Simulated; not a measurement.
**CH₃FMg: single points with varied inputs**

How do the results and run time of CH₃FMg respond when the settings are drawn wide?

The runs use an electronic-structure code, Gaussian basis; the settings change from run to run.

**1. The geometry**

An earlier PBE0-D4 in a triple-zeta def2 set relaxation fixed the geometry.

SMILES `[CH3][Mg][F]`, 6 atoms, charge 0, spin multiplicity 1.

Atoms are counted from 1 here; the program's logs count them from 0.

Bond lengths: C1–Mg2 2.068 Å, C1–H4 1.094 Å, C1–H5 1.094 Å, C1–H6 1.094 Å, Mg2–F3 1.760 Å. Angles: Mg2–C1–H4 111.4°, Mg2–C1–H5 111.4°, Mg2–C1–H6 111.4°, H4–C1–H5 107.4°, H4–C1–H6 107.4°, H5–C1–H6 107.4°, C1–Mg2–F3 180.0°.

**2. MP2/x2c-TZVPPall**

This run has correlated electrons set to outside_noble_gas, the search for lower states set to light.

in.yaml

```yaml
crystal:
  periodic: [false, false, false]
  atoms:
    - {symbol: C, position_ang: [0.532353, -0.446796, 0.374981]}
    - {symbol: Mg, position_ang: [-0.855838, 0.705673, -0.636258]}
    - {symbol: F, position_ang: [-2.036835, 1.686017, -1.496519]}
    - {symbol: H, position_ang: [0.136069, -1.440096, 0.604790]}
    - {symbol: H, position_ang: [1.442759, -0.585766, -0.215222]}
    - {symbol: H, position_ang: [0.823393, 0.016968, 1.321929]}
basis:
  gaussian: {orbitals: x2c-TZVPPall}
hamiltonian: {xc: {name: HF}}
correlation: {method: mp2, electrons: outside_noble_gas}
scf: {lower_state_search: light}
output: {forces: true}
```

Run with:

```sh
$ dft run in.yaml --threads 4 --pin off --events-out ev --progress --plain --max-ram 10444MiB
```

Standard output:

```text
Functional definition: HF
  name "HF"
  cite "Fock, Z. Phys. 61, 126 (1930) doi:10.1007/BF01340294"
  parent pbe
  exchange = exact_x
  correlation = 0
896 factors; integrals over basis functions are off by at most 9.5e-4 eV
mean field evaluation 1: about -9226.4935 eV, gradient 4.1e1 eV
mean field evaluation 2: about -9226.4947 eV, gradient 4.1e1 eV
mean field evaluation 4: about -9229.6743 eV, gradient 2.3e0 eV
mean field evaluation 8: about -9229.6987 eV, gradient 4.3e-4 eV
mean field -9229.69873390 eV, -339.1851723562 hartree, gradient 4.8e-6 eV, S^2 0.000000; 0 other end points of the search recorded, 0 dependent functions left out
7 core orbitals not correlated: weight in the atoms' cores, before any rotation towards them, 0.999 or more for the frozen orbitals, at most 0.001 for the correlated occupied ones
reference -9229.69873390 eV, -339.1851723562 hartree; 8, 8 occupied and 121, 121 virtual orbitals, 896 factors
second order -13.07348360 eV of doubles, -0.00000000 eV of singles
the calculation of the forces begins
Total energy: -9242.77221750 eV, -339.6656140171 hartree
Relativity: scalar
Atom 0 at     0.532353    -0.446796     0.374981 Å, force     0.145199    -0.120652     0.105814 eV/Å
Atom 1 at    -0.855838     0.705673    -0.636258 Å, force     0.058024    -0.048166     0.042266 eV/Å
Atom 2 at    -2.036835     1.686017    -1.496519 Å, force    -0.159367     0.132315    -0.116096 eV/Å
Atom 3 at     0.136069    -1.440096     0.604790 Å, force     0.067041     0.106800    -0.014865 eV/Å
Atom 4 at     1.442759    -0.585766    -0.215222 Å, force    -0.093474     0.001857     0.085815 eV/Å
Atom 5 at     0.823393     0.016968     1.321929 Å, force    -0.017422    -0.072154    -0.102934 eV/Å
Dipole moment:     0.252041    -0.209181     0.183577 e Å
```

Run time: 1.3 s. Hardware: 4 threads of Arm Neoverse V1, shared host.

Largest force 0.237 eV/Å, dipole 1.80 D.

**3. wPBEh/cc-pVTZ-DK**

This run has finite nuclei.

Edit in.yaml of step 2 so:

```diff
@@ -10,6 +10,4 @@
 basis:
-  gaussian: {orbitals: x2c-TZVPPall}
-hamiltonian: {xc: {name: HF}}
-correlation: {method: mp2, electrons: outside_noble_gas}
-scf: {lower_state_search: light}
+  gaussian: {orbitals: cc-pVTZ-DK, nuclear_model: gaussian}
+hamiltonian: {xc: {name: wPBEh}}
 output: {forces: true}
```

Launched as before.

Standard output:

```text
Functional definition: wPBEh
  name "wPBEh"
  cite "Heyd, Scuseria & Ernzerhof, J. Chem. Phys. 118, 8207 (2003) doi:10.1063/1.1564060"
  cite "Krukau, Vydrov, Izmaylov & Scuseria, J. Chem. Phys. 125, 224106 (2006) doi:10.1063/1.2404663"
  cite "Heyd & Scuseria, J. Chem. Phys. 120, 7274 (2004) doi:10.1063/1.1668634"
  cite "Ernzerhof & Perdew, J. Chem. Phys. 109, 3313 (1998) doi:10.1063/1.476928"
  cite "Perdew, Burke & Ernzerhof, Phys. Rev. Lett. 77, 3865 (1996) doi:10.1103/PhysRevLett.77.3865"
  parent pbe
  parameter a = 0.25
  parameter omega = 0.11/bohr
  exchange = wpbe_x - a*pbe_x_sr(omega) + a*exact_x_sr(omega)
  correlation = pbe_c
789 factors; their error is unknown
71 factors; integrals over basis functions are off by at most 6.0e-6 eV
mean field evaluation 1: about -9245.5049 eV, gradient 7.0e1 eV
mean field evaluation 2: about -9225.9980 eV, gradient 1.2e2 eV
mean field evaluation 4: about -9255.3675 eV, gradient 9.0e0 eV
mean field evaluation 8: about -9255.5459 eV, gradient 2.8e-2 eV
mean field evaluation 16: about -9255.6205 eV, gradient 1.4e-5 eV
mean field -9255.62047568 eV, -340.1377787964 hartree, gradient 1.4e-5 eV, S^2 0.000000; 0 other end points of the search recorded, 0 dependent functions left out
the calculation of the forces begins
reference -9255.62053826 eV, -340.1377810962 hartree; 15, 15 occupied and 121, 121 virtual orbitals, 789 factors
Total energy: -9255.62053826 eV, -340.1377810962 hartree
Relativity: scalar
Atom 0 at     0.532353    -0.446796     0.374981 Å, force     0.038918    -0.032441     0.028402 eV/Å
Atom 1 at    -0.855838     0.705673    -0.636258 Å, force     0.007652    -0.006358     0.005576 eV/Å
Atom 2 at    -2.036835     1.686017    -1.496519 Å, force    -0.024344     0.020235    -0.017743 eV/Å
Atom 3 at     0.136069    -1.440096     0.604790 Å, force     0.015126     0.032280    -0.006563 eV/Å
Atom 4 at     1.442759    -0.585766    -0.215222 Å, force    -0.029153     0.003337     0.021164 eV/Å
Atom 5 at     0.823393     0.016968     1.321929 Å, force    -0.008200    -0.017053    -0.030836 eV/Å
Dipole moment:     0.259562    -0.215428     0.189057 e Å
```

Wall time 1.4 s (4 threads of Arm Neoverse V1, shared host).

Largest force 0.058 eV/Å, dipole 1.86 D.

**4. r2SCANh/def2-TZVP**

Options: D3(BJ) dispersion.

Edit in.yaml of step 3 so:

```diff
@@ -10,4 +10,3 @@
 basis:
-  gaussian: {orbitals: cc-pVTZ-DK, nuclear_model: gaussian}
-hamiltonian: {xc: {name: wPBEh}}
-output: {forces: true}
+  gaussian: {orbitals: def2-TZVP}
+hamiltonian: {xc: {name: r2SCANh}, dispersion: d3bj}
```

The command is unchanged.

Standard output:

```text
Warning: the engine holds no damping parameters fitted to this dispersion correction and functional, so the run takes those fitted to r2scanh beside the three-body term, which d3bj leaves out (hamiltonian.dispersion, under Limitations)
Functional definition: r2SCANh
  name "r2SCANh"
  cite "Bursch, Neugebauer, Ehlert & Grimme, J. Chem. Phys. 156, 134105 (2022) doi:10.1063/5.0086040"
  cite "Furness, Kaplan, Ning, Perdew & Sun, J. Phys. Chem. Lett. 11, 8208 (2020) doi:10.1021/acs.jpclett.0c02405"
  cite "Furness, Kaplan, Ning, Perdew & Sun, J. Phys. Chem. Lett. 11, 9248 (2020) doi:10.1021/acs.jpclett.0c03077"
  parent r2scan
  parameter a = 0.1
  parameter k0 = 0.174
  parameter k1 = 0.065
  parameter a1 = 4.9479
  exchange = (1 - a)*r2scan_x(k0 = k0, k1 = k1, a1 = a1) + a*exact_x
  correlation = r2scan_c
756 factors; their error is unknown
mean field evaluation 1: about -9237.2127 eV, gradient 7.2e1 eV
mean field evaluation 2: about -9218.2218 eV, gradient 1.2e2 eV
mean field evaluation 4: about -9247.5734 eV, gradient 8.7e0 eV
mean field evaluation 8: about -9247.7456 eV, gradient 2.2e-2 eV
mean field evaluation 16: about -9247.7480 eV, gradient 3.3e-5 eV
mean field -9247.74796689 eV, -339.8484694345 hartree, gradient 3.3e-5 eV, S^2 0.000000; 0 other end points of the search recorded, 0 dependent functions left out
reference -9247.74798044 eV, -339.8484699325 hartree; 15, 15 occupied and 97, 97 virtual orbitals, 756 factors
Total energy: -9247.76718669 eV, -339.8491757490 hartree
```

Wall time 1.4 s (4 threads of Arm Neoverse V1, shared host).

**5. B2GP-PLYP/def2-TZVP**

This run has charge -1, multiplicity 2, a point charge of -1.00 e beside it.

Edit in.yaml of step 4 so:

```diff
@@ -10,3 +10,5 @@
 basis:
-  gaussian: {orbitals: def2-TZVP}
-hamiltonian: {xc: {name: r2SCANh}, dispersion: d3bj}
+  gaussian: {orbitals: def2-TZVP, point_charges: [{charge: -1.00, position_ang: [4.496, 0.048, -0.868]}]}
+total_charge: -1
+magnetization: {spin_polarized: true, initial_magnetization: 1}
+hamiltonian: {xc: {name: B2GP-PLYP}}
```

Launched as before.

Standard output:

```text
Functional definition: B2GP-PLYP
  name "B2GP-PLYP"
  cite "Karton, Tarnopolsky, Lamère, Schatz & Martin, J. Phys. Chem. A 112, 12868 (2008) doi:10.1021/jp801805p"
  cite "Becke, Phys. Rev. A 38, 3098 (1988) doi:10.1103/PhysRevA.38.3098"
  cite "Lee, Yang & Parr, Phys. Rev. B 37, 785 (1988) doi:10.1103/PhysRevB.37.785"
  parameter a = 0.65
  parameter c = 0.36
  exchange = (1 - a)*b88_x + a*exact_x
  correlation = (1 - c)*lyp_c + c*(mp2_os + mp2_ss)
837 factors; integrals over basis functions are off by at most 8.4e-4 eV
mean field evaluation 1: about -9233.3570 eV, gradient 1.7e1 eV
mean field evaluation 2: about -9233.3573 eV, gradient 1.7e1 eV
mean field evaluation 4: about -9234.9235 eV, gradient 1.6e0 eV
mean field evaluation 8: about -9234.9613 eV, gradient 1.5e-1 eV
mean field evaluation 16: about -9234.9625 eV, gradient 9.3e-4 eV
mean field -9234.96245687 eV, -339.3786106075 hartree, gradient 8.2e-6 eV, S^2 0.753332; 2 other end points of the search recorded, 0 dependent functions left out
3 core orbitals not correlated: weight in the atoms' cores, before any rotation towards them, 1.000 or more for the frozen orbitals, at most 0.000 for the correlated occupied ones
reference -9234.96256760 eV, -339.3786146770 hartree; 13, 12 occupied and 96, 97 virtual orbitals, 837 factors
second order -19.75790292 eV of doubles, -0.00000000 eV of singles
Total energy: -9242.07541265 eV, -339.6400069113 hartree
```

It took 1.9 s on 4 threads of Arm Neoverse V1, shared host.

⟨S²⟩ 0.753.

**6. PBE0/pcseg-2**

This run has D4 dispersion, the search for lower states set to full.

Edit in.yaml of step 5 so:

```diff
@@ -10,5 +10,4 @@
 basis:
-  gaussian: {orbitals: def2-TZVP, point_charges: [{charge: -1.00, position_ang: [4.496, 0.048, -0.868]}]}
-total_charge: -1
-magnetization: {spin_polarized: true, initial_magnetization: 1}
-hamiltonian: {xc: {name: B2GP-PLYP}}
+  gaussian: {orbitals: pcseg-2}
+hamiltonian: {xc: {name: PBE0}, dispersion: d4}
+scf: {lower_state_search: full}
```

Same command.

Standard output:

```text
Functional definition: PBE0
  name "PBE0"
  cite "Adamo & Barone, J. Chem. Phys. 110, 6158 (1999) doi:10.1063/1.478522"
  cite "Perdew, Burke & Ernzerhof, Phys. Rev. Lett. 77, 3865 (1996) doi:10.1103/PhysRevLett.77.3865"
  parent pbe
  parameter a = 0.25
  parameter kappa = 0.804
  parameter beta = 0.06672455060314922
  exchange = (1 - a)*pbe_x(kappa = kappa, mu = beta*pi^2/3) + a*exact_x
  correlation = pbe_c(beta = beta)
688 factors; their error is unknown
mean field evaluation 1: about -9233.7250 eV, gradient 7.0e1 eV
mean field evaluation 2: about -9219.5455 eV, gradient 1.1e2 eV
mean field evaluation 4: about -9243.5814 eV, gradient 7.1e0 eV
mean field evaluation 8: about -9243.7422 eV, gradient 3.2e-2 eV
mean field evaluation 16: about -9222.7580 eV, gradient 4.6e1 eV
mean field -9243.74223940 eV, -339.7012616646 hartree, gradient 8.8e-5 eV, S^2 0.000000; 0 other end points of the search recorded, 0 dependent functions left out
reference -9243.74227363 eV, -339.7012629222 hartree; 15, 15 occupied and 106, 106 virtual orbitals, 688 factors
Total energy: -9243.79157312 eV, -339.7030746452 hartree
```

Wall time 0.65 s (4 threads of Arm Neoverse V1, shared host).

**7. B97/6-31G**

This run has a grid of angular degree 23.

Edit in.yaml of step 6 so:

```diff
@@ -10,4 +10,4 @@
 basis:
-  gaussian: {orbitals: pcseg-2}
-hamiltonian: {xc: {name: PBE0}, dispersion: d4}
-scf: {lower_state_search: full}
+  gaussian: {orbitals: 6-31G, final_grid: {core_spheres: 8, valence_spheres: 7, degree: 23}}
+hamiltonian: {xc: {name: B97}}
+output: {forces: true}
```

The command is unchanged.

Standard output:

```text
Functional definition: B97
  name "B97"
  cite "Becke, J. Chem. Phys. 107, 8554 (1997) doi:10.1063/1.475007"
  parameter cx = 0.1943
  parameter cx0 = 0.8094
  parameter cx1 = 0.5073
  parameter cx2 = 0.7481
  parameter css0 = 0.1737
  parameter css1 = 2.3487
  parameter css2 = -2.4868
  parameter cos0 = 0.9454
  parameter cos1 = 0.7471
  parameter cos2 = -4.5961
  exchange = spin_sum(e_x_unif_s*poly(b97_u_x, cx0, cx1, cx2)) + cx*exact_x
  correlation = spin_sum(e_c_pw_same_spin*poly(b97_u_same, css0, css1, css2))
      + integral(e_c_pw_opposite_spin*poly(b97_u_opposite, cos0, cos1, cos2))
435 factors; integrals over basis functions are off by at most 2.1e-4 eV
mean field evaluation 1: about -9237.7432 eV, gradient 6.0e1 eV
mean field evaluation 2: about -9221.4650 eV, gradient 1.1e2 eV
mean field evaluation 4: about -9245.4505 eV, gradient 6.1e0 eV
mean field evaluation 8: about -9245.5382 eV, gradient 3.1e-2 eV
mean field -9245.53819572 eV, -339.7672618419 hartree, gradient 4.4e-5 eV, S^2 0.000000; 0 other end points of the search recorded, 0 dependent functions left out
the calculation of the forces begins
reference -9245.53822690 eV, -339.7672629878 hartree; 15, 15 occupied and 22, 22 virtual orbitals, 435 factors
Total energy: -9245.53822690 eV, -339.7672629878 hartree
Atom 0 at     0.532353    -0.446796     0.374981 Å, force     0.003362    -0.009338     0.005016 eV/Å
Atom 1 at    -0.855838     0.705673    -0.636258 Å, force     0.316476    -0.262434     0.230421 eV/Å
Atom 2 at    -2.036835     1.686017    -1.496519 Å, force    -0.387601     0.322880    -0.282781 eV/Å
Atom 3 at     0.136069    -1.440096     0.604790 Å, force    -0.115152    -0.178603     0.023634 eV/Å
Atom 4 at     1.442759    -0.585766    -0.215222 Å, force     0.156299     0.000647    -0.149071 eV/Å
Atom 5 at     0.823393     0.016968     1.321929 Å, force     0.026615     0.126848     0.172781 eV/Å
Dipole moment:     0.304556    -0.252762     0.221825 e Å
```

Run time: 0.3 s. Hardware: 4 threads of Arm Neoverse V1, shared host.

Largest force 0.578 eV/Å, dipole 2.18 D.

**8. B3LYP/def2-TZVP**

Options: charge +1, multiplicity 2, atoms shaken by 0.08 Å, relativity set to none.

in.yaml

```yaml
crystal:
  periodic: [false, false, false]
  atoms:
    - {symbol: C, position_ang: [0.598728, -0.483426, 0.363987]}
    - {symbol: Mg, position_ang: [-0.713810, 0.628521, -0.574462]}
    - {symbol: F, position_ang: [-2.074767, 1.647298, -1.533342]}
    - {symbol: H, position_ang: [0.205094, -1.541053, 0.628032]}
    - {symbol: H, position_ang: [1.492916, -0.574803, -0.094181]}
    - {symbol: H, position_ang: [0.790987, -0.106690, 1.354928]}
basis:
  gaussian: {orbitals: def2-TZVP}
total_charge: 1
magnetization: {spin_polarized: true, initial_magnetization: 1}
hamiltonian: {xc: {name: B3LYP}, pseudopotentials: {relativity: none}}
```

Launched as before.

Standard output:

```text
Functional definition: B3LYP
  name "B3LYP"
  cite "Stephens, Devlin, Chabalowski & Frisch, J. Phys. Chem. 98, 11623 (1994) doi:10.1021/j100096a001"
  cite "Becke, Phys. Rev. A 38, 3098 (1988) doi:10.1103/PhysRevA.38.3098"
  cite "Lee, Yang & Parr, Phys. Rev. B 37, 785 (1988) doi:10.1103/PhysRevB.37.785"
  cite "Vosko, Wilk & Nusair, Can. J. Phys. 58, 1200 (1980) doi:10.1139/p80-159"
  parameter a0 = 0.2
  parameter ax = 0.72
  parameter ac = 0.81
  exchange = (1 - a0 - ax)*slater_x + ax*b88_x + a0*exact_x
  correlation = (1 - ac)*vwn_rpa_c + ac*lyp_c
756 factors; their error is unknown
mean field evaluation 1: about -9222.8661 eV, gradient 7.3e1 eV
mean field evaluation 2: about -8967.3878 eV, gradient 1.6e2 eV
mean field evaluation 4: about -9238.2888 eV, gradient 2.0e1 eV
mean field evaluation 8: about -9240.3211 eV, gradient 1.6e0 eV
mean field evaluation 16: about -9240.3593 eV, gradient 1.6e-1 eV
mean field evaluation 32: about -9240.3603 eV, gradient 2.7e-4 eV
mean field evaluation 64: about -9240.2665 eV, gradient 1.3e0 eV
mean field -9240.36028812 eV, -339.5769772471 hartree, gradient 3.9e-6 eV, S^2 0.761172; 6 other end points of the search recorded, 0 dependent functions left out
reference -9240.36052311 eV, -339.5769858830 hartree; 15, 14 occupied and 97, 98 virtual orbitals, 756 factors
Total energy: -9240.36052311 eV, -339.5769858830 hartree
```

It took 4.8 s on 4 threads of Arm Neoverse V1, shared host.

⟨S²⟩ 0.761.

**9. B2PLYP/cc-pVDZ**

Options: atoms shaken by 0.15 Å.

in.yaml

```yaml
crystal:
  periodic: [false, false, false]
  atoms:
    - {symbol: C, position_ang: [0.664311, -0.137950, 0.521979]}
    - {symbol: Mg, position_ang: [-0.712229, 0.758594, -0.855130]}
    - {symbol: F, position_ang: [-1.951692, 1.534376, -1.072581]}
    - {symbol: H, position_ang: [0.024900, -1.526465, 0.584388]}
    - {symbol: H, position_ang: [1.468544, -0.570527, -0.187427]}
    - {symbol: H, position_ang: [0.851728, -0.037383, 1.314729]}
basis:
  gaussian: {orbitals: cc-pVDZ}
hamiltonian: {xc: {name: B2PLYP}}
output: {forces: true}
```

Same command.

Standard output:

```text
Functional definition: B2PLYP
  name "B2PLYP"
  cite "Grimme, J. Chem. Phys. 124, 034108 (2006) doi:10.1063/1.2148954"
  cite "Becke, Phys. Rev. A 38, 3098 (1988) doi:10.1103/PhysRevA.38.3098"
  cite "Lee, Yang & Parr, Phys. Rev. B 37, 785 (1988) doi:10.1103/PhysRevB.37.785"
  parameter a = 0.53
  parameter c = 0.27
  exchange = (1 - a)*b88_x + a*exact_x
  correlation = (1 - c)*lyp_c + c*(mp2_os + mp2_ss)
557 factors; integrals over basis functions are off by at most 1.1e-3 eV
mean field evaluation 1: about -9226.8590 eV, gradient 5.5e1 eV
mean field evaluation 2: about -9226.8768 eV, gradient 5.5e1 eV
mean field evaluation 4: about -9233.5290 eV, gradient 1.9e0 eV
mean field evaluation 8: about -9233.5417 eV, gradient 3.9e-1 eV
mean field evaluation 16: about -9233.5422 eV, gradient 1.1e-5 eV
mean field -9233.54223687 eV, -339.3264184853 hartree, gradient 2.6e-6 eV, S^2 0.000000; 0 other end points of the search recorded, 0 dependent functions left out
3 core orbitals not correlated: weight in the atoms' cores, before any rotation towards them, 1.000 or more for the frozen orbitals, at most 0.000 for the correlated occupied ones
reference -9233.54239770 eV, -339.3264243956 hartree; 12, 12 occupied and 46, 46 virtual orbitals, 557 factors
second order -12.40798155 eV of doubles, -0.00000000 eV of singles
the calculation of the forces begins
Total energy: -9236.89255272 eV, -339.4495403217 hartree
Atom 0 at     0.664311    -0.137950     0.521979 Å, force    -6.554857    -7.582497   -24.062803 eV/Å
Atom 1 at    -0.712229     0.758594    -0.855130 Å, force    11.191564    -6.999820     3.374790 eV/Å
Atom 2 at    -1.951692     1.534376    -1.072581 Å, force   -11.044779     6.896987    -2.405471 eV/Å
Atom 3 at     0.024900    -1.526465     0.584388 Å, force     1.288427     3.723702    -0.085546 eV/Å
Atom 4 at     1.468544    -0.570527    -0.187427 Å, force    -0.415170     0.901365     1.485352 eV/Å
Atom 5 at     0.851728    -0.037383     1.314729 Å, force     5.534816     3.060263    21.693678 eV/Å
Dipole moment:     0.325221    -0.128978    -0.479168 e Å
```

It took 1.3 s on 4 threads of Arm Neoverse V1, shared host.

Largest force 26.067 eV/Å, dipole 2.85 D.

**10. RPBE/aug-pcseg-2**

Options: coordinates scaled by 0.92, D3(BJ) dispersion, relativity set to scalar.

in.yaml

```yaml
crystal:
  periodic: [false, false, false]
  atoms:
    - {symbol: C, position_ang: [0.489764, -0.411053, 0.344983]}
    - {symbol: Mg, position_ang: [-0.787371, 0.649219, -0.585358]}
    - {symbol: F, position_ang: [-1.873888, 1.551136, -1.376798]}
    - {symbol: H, position_ang: [0.125183, -1.324889, 0.556407]}
    - {symbol: H, position_ang: [1.327338, -0.538905, -0.198005]}
    - {symbol: H, position_ang: [0.757521, 0.015610, 1.216175]}
basis:
  gaussian: {orbitals: aug-pcseg-2}
hamiltonian: {xc: {name: RPBE}, dispersion: d3bj, pseudopotentials: {relativity: scalar}}
```

Same command.

Standard output:

```text
Functional definition: RPBE
  name "RPBE"
  cite "Hammer, Hansen & Nørskov, Phys. Rev. B 59, 7413 (1999) doi:10.1103/PhysRevB.59.7413"
  cite "Perdew, Burke & Ernzerhof, Phys. Rev. Lett. 77, 3865 (1996) doi:10.1103/PhysRevLett.77.3865"
  parameter kappa = 0.804
  parameter beta = 0.06672455060314922
  exchange = rpbe_x(kappa = kappa, mu = beta*pi^2/3)
  correlation = pbe_c(beta = beta)
852 factors; their error is unknown
mean field evaluation 1: about -9243.1339 eV, gradient 8.9e1 eV
mean field evaluation 2: about -9182.9522 eV, gradient 1.7e2 eV
mean field evaluation 4: about -9258.3678 eV, gradient 2.2e1 eV
mean field evaluation 8: about -9259.3971 eV, gradient 2.4e-1 eV
mean field evaluation 16: about -9259.3972 eV, gradient 4.5e-5 eV
mean field -9259.39718130 eV, -340.2765701678 hartree, gradient 4.5e-5 eV, S^2 0.000000; 0 other end points of the search recorded, 0 dependent functions left out
reference -9259.39723980 eV, -340.2765723179 hartree; 15, 15 occupied and 174, 174 virtual orbitals, 852 factors
Total energy: -9259.90061619 eV, -340.2950710588 hartree
Relativity: scalar
```

Run time: 1.4 s. Hardware: 4 threads of Arm Neoverse V1, shared host.

**11. The runs in one table**

```csv
level,charge,multiplicity,geometry,functions,energy (eV),time
MP2/x2c-TZVPPall,0,1,relaxed,136,-9242.772,1.3 s
wPBEh/cc-pVTZ-DK,0,1,relaxed,136,-9255.621,1.4 s
r2SCANh/def2-TZVP,0,1,relaxed,112,-9247.767,1.4 s
B2GP-PLYP/def2-TZVP,-1,2,"relaxed, point charge",112,-9242.075,1.9 s
PBE0/pcseg-2,0,1,relaxed,121,-9243.792,0.65 s
B97/6-31G,0,1,relaxed,37,-9245.538,0.3 s
B3LYP/def2-TZVP,1,2,shaken,112,-9240.361,4.8 s
B2PLYP/cc-pVDZ,0,1,shaken,61,-9236.893,1.3 s
RPBE/aug-pcseg-2,0,1,scaled,189,-9259.901,1.4 s
```

**12. Summary of results**

| quantity | value |
| --- | --- |
| runs | 9 |
| quickest | B97/6-31G, 0.3 s |
| slowest | B3LYP/def2-TZVP, 4.8 s |
| spread of total energies, same state and geometry | 12.8 eV |
| dipole, same state and geometry | 1.80 to 2.18 D |

In words: Run time spans a factor of 16, from B97/6-31G to B3LYP/def2-TZVP. The jobs differ in tasks and options as well as level. Total energies at one charge and spin differ by 13 eV between levels, so only differences within one level mean anything. Some of these runs are scalar-relativistic and others not, which shifts the totals of all-electron atoms past neon by eV; core potentials, where a basis has them, take the core out of the total altogether. At the PBE0-D4/def2-TZVP geometry and in the same state, runs without warnings or point charges leave forces up to 0.58 eV/Å (B97/6-31G), against 26.1 eV/Å where the atoms were moved. At that geometry and state the dipole changes by 21 % between the lowest and highest value.
